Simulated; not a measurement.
# AlH− (doublet): correlated methods under varied settings at distance Al1–H2 = 1.706 Å, part 2 of 2

Gaussian basis; the settings change from run to run. The steps go on from the part before.

### Step 5. CCSD on ROHF/aug-cc-pVDZ

The input, in.yaml:

```yaml
crystal:
  periodic: [false, false, false]
  atoms:
    - {symbol: Al, position_ang: [0.000000, 0.000000, 0.000000]}
    - {symbol: H, position_ang: [0.000000, 0.000000, 1.706067]}
basis:
  gaussian: {orbitals: aug-cc-pVDZ}
total_charge: -1
magnetization: {spin_polarized: false, initial_magnetization: 1}
correlation: {method: ccsd, electrons: all, diis_vectors: 4}
scf: {lower_state_search: full}
```

On the command line:

```
$ dft run in.yaml --threads 1 --pin off --events-out ev --progress --plain --max-ram 2393MiB
```

Log:

```text
Functional definition: HF
  name "HF"
  cite "Fock, Z. Phys. 61, 126 (1930) doi:10.1007/BF01340294"
  parent pbe
  exchange = exact_x
  correlation = 0
356 factors; integrals over basis functions are off by at most 5.8e-4 eV
mean field evaluation 1: about -6596.3268 eV, gradient 8.5e0 eV
mean field evaluation 2: about -6596.3274 eV, gradient 8.5e0 eV
mean field evaluation 4: about -6597.2493 eV, gradient 1.0e0 eV
mean field evaluation 8: about -6597.2892 eV, gradient 4.2e-3 eV
mean field evaluation 16: about -6597.2485 eV, gradient 1.0e0 eV
mean field evaluation 32: about -6597.2889 eV, gradient 8.4e-2 eV
mean field evaluation 64: about -6597.2083 eV, gradient 2.0e0 eV
mean field evaluation 96: about -6596.9993 eV, gradient 1.8e0 eV
mean field evaluation 128: about -6596.5157 eV, gradient 3.0e-2 eV
mean field evaluation 160: about -6596.5157 eV, gradient 2.0e-3 eV
mean field evaluation 192: about -6594.8352 eV, gradient 2.9e-4 eV
mean field evaluation 224: about -6596.0393 eV, gradient 1.7e-1 eV
mean field evaluation 256: about -6594.8129 eV, gradient 1.1e0 eV
mean field evaluation 288: about -6597.2892 eV, gradient 7.6e-3 eV
mean field evaluation 320: about -6596.6211 eV, gradient 3.7e0 eV
mean field evaluation 352: about -6596.0406 eV, gradient 1.2e-1 eV
mean field evaluation 384: about -6594.5833 eV, gradient 6.4e-1 eV
mean field evaluation 416: about -6596.0387 eV, gradient 2.1e-2 eV
mean field evaluation 448: about -6594.5806 eV, gradient 1.4e-3 eV
mean field evaluation 480: about -6590.0885 eV, gradient 2.7e-1 eV
mean field evaluation 512: about -6597.1103 eV, gradient 1.5e0 eV
mean field evaluation 544: about -6596.4857 eV, gradient 3.5e-1 eV
mean field evaluation 576: about -6594.5623 eV, gradient 1.0e0 eV
mean field evaluation 608: about -6592.5631 eV, gradient 4.9e0 eV
mean field -6597.28923417 eV, -242.4459075523 hartree, gradient 2.9e-6 eV, S^2 0.750000; 21 other end points of the search recorded, 0 dependent functions left out
mean field evaluation 640: about -6597.3621 eV, gradient 5.1e-4 eV
mean field evaluation 672: about -6597.3545 eV, gradient 1.5e-2 eV
determinant -6597.28923417 eV, -242.4459075523 hartree, with singles and doubles -6599.81708063 eV, -242.5388041963 hartree
determinant -6596.51567201 eV, -242.4174796675 hartree, with singles and doubles -6598.80606524 eV, -242.5016500661 hartree
determinant -6596.03868569 eV, -242.3999507435 hartree, with singles and doubles -6598.47919693 eV, -242.4896378774 hartree
determinant -6595.69651911 eV, -242.3873763536 hartree, with singles and doubles -6598.18273189 eV, -242.4787429880 hartree
determinant -6594.83521787 eV, -242.3557241168 hartree, with singles and doubles -6597.53471153 eV, -242.4549286789 hartree
determinant -6594.58057222 eV, -242.3463660619 hartree, with singles and doubles -6596.93349011 eV, -242.4328341994 hartree
reference -6597.28923417 eV, -242.4459075523 hartree; 8, 7 occupied and 28, 29 virtual orbitals, 356 factors
second order -1.89014284 eV of doubles, -0.02856328 eV of singles
cycle   1  -2.52761592 eV  change    2.3e-4 eV  update   8.3e-4
cycle   2  -2.52734365 eV  change    2.7e-4 eV  update   5.7e-4
cycle   3  -2.52718398 eV  change    1.6e-4 eV  update   2.9e-4
cycle   4  -2.52722023 eV  change   -3.6e-5 eV  update   1.1e-4
cycle   5  -2.52728052 eV  change   -6.0e-5 eV  update   2.6e-5
cycle   6  -2.52730138 eV  change   -2.1e-5 eV  update   9.3e-6
cycle   7  -2.52731112 eV  change   -9.7e-6 eV  update   4.3e-6
Total energy: -6599.81654529 eV, -242.5387845231 hartree
```

It took 2.7 s on 1 thread of Arm Neoverse V2, shared host.

From the report: correlation -2.5273 eV; T1 0.017; largest double amplitude 0.08.

### Step 6. CCSDT(Q) on UHF/aug-cc-pVDZ

The input, in.yaml:

```yaml
crystal:
  periodic: [false, false, false]
  atoms:
    - {symbol: Al, position_ang: [0.000000, 0.000000, 0.000000]}
    - {symbol: H, position_ang: [0.000000, 0.000000, 1.706067]}
basis:
  gaussian: {orbitals: aug-cc-pVDZ}
total_charge: -1
magnetization: {spin_polarized: true, initial_magnetization: 1}
hamiltonian: {pseudopotentials: {relativity: scalar}}
correlation: {method: ccsdt_q, electrons: outside_noble_gas}
```

Same command.

Log:

```text
Functional definition: HF
  name "HF"
  cite "Fock, Z. Phys. 61, 126 (1930) doi:10.1007/BF01340294"
  parent pbe
  exchange = exact_x
  correlation = 0
593 factors; integrals over basis functions are off by at most 1.7e-7 eV
mean field evaluation 1: about -6607.0684 eV, gradient 6.2e0 eV
mean field evaluation 2: about -6607.0683 eV, gradient 6.2e0 eV
mean field evaluation 4: about -6608.0146 eV, gradient 1.0e0 eV
mean field evaluation 8: about -6608.0978 eV, gradient 5.9e-2 eV
mean field evaluation 16: about -6608.1020 eV, gradient 2.9e-1 eV
mean field evaluation 32: about -6608.0978 eV, gradient 1.7e-2 eV
mean field evaluation 64: about -6607.8030 eV, gradient 1.7e0 eV
mean field evaluation 96: about -6608.0862 eV, gradient 5.6e-1 eV
mean field evaluation 128: about -6607.9329 eV, gradient 1.5e0 eV
mean field evaluation 160: about -6608.0990 eV, gradient 1.3e-1 eV
mean field evaluation 192: about -6608.0978 eV, gradient 1.4e-3 eV
mean field evaluation 224: about -6606.4631 eV, gradient 1.4e0 eV
mean field evaluation 256: about -6606.5414 eV, gradient 1.2e-1 eV
mean field evaluation 288: about -6606.5304 eV, gradient 8.7e-1 eV
mean field evaluation 320: about -6606.1341 eV, gradient 6.8e-2 eV
mean field evaluation 352: about -6606.1527 eV, gradient 2.8e0 eV
mean field evaluation 384: about -6605.2610 eV, gradient 3.8e0 eV
mean field evaluation 416: about -6604.9657 eV, gradient 1.5e-1 eV
mean field evaluation 448: about -6608.0982 eV, gradient 1.0e-1 eV
mean field evaluation 480: about -6606.5438 eV, gradient 5.1e-2 eV
mean field evaluation 512: about -6607.1395 eV, gradient 2.8e0 eV
mean field evaluation 544: about -6603.1378 eV, gradient 4.9e0 eV
mean field evaluation 576: about -6606.5407 eV, gradient 1.7e-1 eV
mean field evaluation 608: about -6606.1354 eV, gradient 2.2e-1 eV
mean field evaluation 640: about -6604.9300 eV, gradient 2.9e0 eV
mean field evaluation 672: about -6605.7129 eV, gradient 3.4e-1 eV
mean field evaluation 704: about -6608.0978 eV, gradient 9.2e-6 eV
mean field -6608.10467706 eV, -242.8433677478 hartree, gradient 6.0e-6 eV, S^2 0.892802; 25 other end points of the search recorded, 0 dependent functions left out
determinant -6608.10467706 eV, -242.8433677478 hartree, with singles and doubles -6610.41164706 eV, -242.9281473316 hartree
determinant -6607.27502603 eV, -242.8128786347 hartree, with singles and doubles -6609.37389608 eV, -242.8900106863 hartree
determinant -6607.26495711 eV, -242.8125086086 hartree, with singles and doubles -6609.41077356 eV, -242.8913659088 hartree
determinant -6606.82441975 eV, -242.7963191592 hartree, with singles and doubles -6609.01505443 eV, -242.8768234990 hartree
determinant -6606.79375927 eV, -242.7951924077 hartree, with singles and doubles -6609.08639089 eV, -242.8794450656 hartree
determinant -6606.54432335 eV, -242.7860258067 hartree, with singles and doubles -6608.63175013 eV, -242.8627373259 hartree
determinant -6606.47676352 eV, -242.7835430287 hartree, with singles and doubles -6608.75724907 eV, -242.8673493268 hartree
determinant -6606.27750950 eV, -242.7762205784 hartree, with singles and doubles -6608.48892837 eV, -242.8574887229 hartree
determinant -6606.13864292 eV, -242.7711173256 hartree, with singles and doubles -6608.13711055 eV, -242.8445596567 hartree
determinant -6604.96454409 eV, -242.7279699896 hartree, with singles and doubles -6606.74603394 eV, -242.7934385341 hartree
determinant -6608.09783815 eV, -242.8431164223 hartree, with singles and doubles -6610.42110740 eV, -242.9284949925 hartree
determinant -6608.10467706 eV, -242.8433677478 hartree, with singles and doubles -6610.41732732 eV, -242.9283560772 hartree
determinant -6608.09783815 eV, -242.8431164223 hartree, with singles and doubles -6610.42078955 eV, -242.9284833120 hartree
5 core orbitals not correlated: weight in the atoms' cores, before any rotation towards them, 1.000 or more for the frozen orbitals, at most 0.000 for the correlated occupied ones
reference -6608.09783815 eV, -242.8431164223 hartree; 3, 2 occupied and 28, 29 virtual orbitals, 593 factors
second order -1.69344808 eV of doubles, -0.00000000 eV of singles
cycle   1  -2.10903683 eV  change   -4.2e-1 eV  update   7.7e-2
cycle   2  -2.38940009 eV  change   -2.8e-1 eV  update   3.8e-2
cycle   3  -2.40389879 eV  change   -1.4e-2 eV  update   1.2e-2
cycle   4  -2.41037003 eV  change   -6.5e-3 eV  update   5.2e-3
cycle   5  -2.41034330 eV  change    2.7e-5 eV  update   2.0e-3
cycle   6  -2.40912738 eV  change    1.2e-3 eV  update   1.1e-3
cycle   7  -2.40925442 eV  change   -1.3e-4 eV  update   5.3e-4
cycle   8  -2.40962925 eV  change   -3.7e-4 eV  update   2.5e-4
cycle   9  -2.40956954 eV  change    6.0e-5 eV  update   1.2e-4
cycle  10  -2.40946672 eV  change    1.0e-4 eV  update   5.0e-5
cycle  11  -2.40946994 eV  change   -3.2e-6 eV  update   2.4e-5
cycle  12  -2.40948056 eV  change   -1.1e-5 eV  update   1.4e-5
cycle  13  -2.40949336 eV  change   -1.3e-5 eV  update   6.5e-6
cycle  14  -2.40949146 eV  change    1.9e-6 eV  update   3.2e-6
cycle  15  -2.40948853 eV  change    2.9e-6 eV  update   1.4e-6
cycle  16  -2.40948823 eV  change    3.0e-7 eV  update   6.0e-7
perturbative correction -0.00223769 eV, -0.0000822337 hartree
Total energy: -6610.50956407 eV, -242.9317457154 hartree
Relativity: scalar
```

It took 6 s on 1 thread of Arm Neoverse V2, shared host.

From the report: ⟨S²⟩ of the determinant 0.772 (pure doublet: 0.75); correlation -2.4117 eV; T1 0.024; largest double amplitude 0.09.

### Step 7. All runs side by side

 † marks a result that the program doubts.

```
                                       level         correlated  functions  energy (eV)   time
            CCSDT/6-31G (on r2SCAN orbitals)  outside noble gas         15   -6597.4505  1.4 s
 CCSD(T) on UHF/aug-cc-pVDZ (relativity set)  outside noble gas         36   -6610.4848  3.2 s
                     NEVPT2(7,5)/def2-SVPD †                all         32   -6596.5444  1.6 s
                    CCSD on ROHF/aug-cc-pVDZ                all         36   -6599.8165  2.7 s
CCSDT(Q) on UHF/aug-cc-pVDZ (relativity set)  outside noble gas         36   -6610.5096    6 s
```

### Step 8. Summary of results

The summary covers parts 1 to 2.

| quantity | value |
| --- | --- |
| runs | 5 |
| quickest | CCSDT/6-31G (on r2SCAN orbitals), 1.4 s |
| slowest | CCSDT(Q) on UHF/aug-cc-pVDZ (relativity set), 6 s |

**Reading.** Total energies in different bases, with other cores or another treatment of relativity can't be set against each other. CCSDT(Q) on UHF/aug-cc-pVDZ (relativity set) took 4 times as long as CCSDT/6-31G (on r2SCAN orbitals); the jobs differ in more than the method.
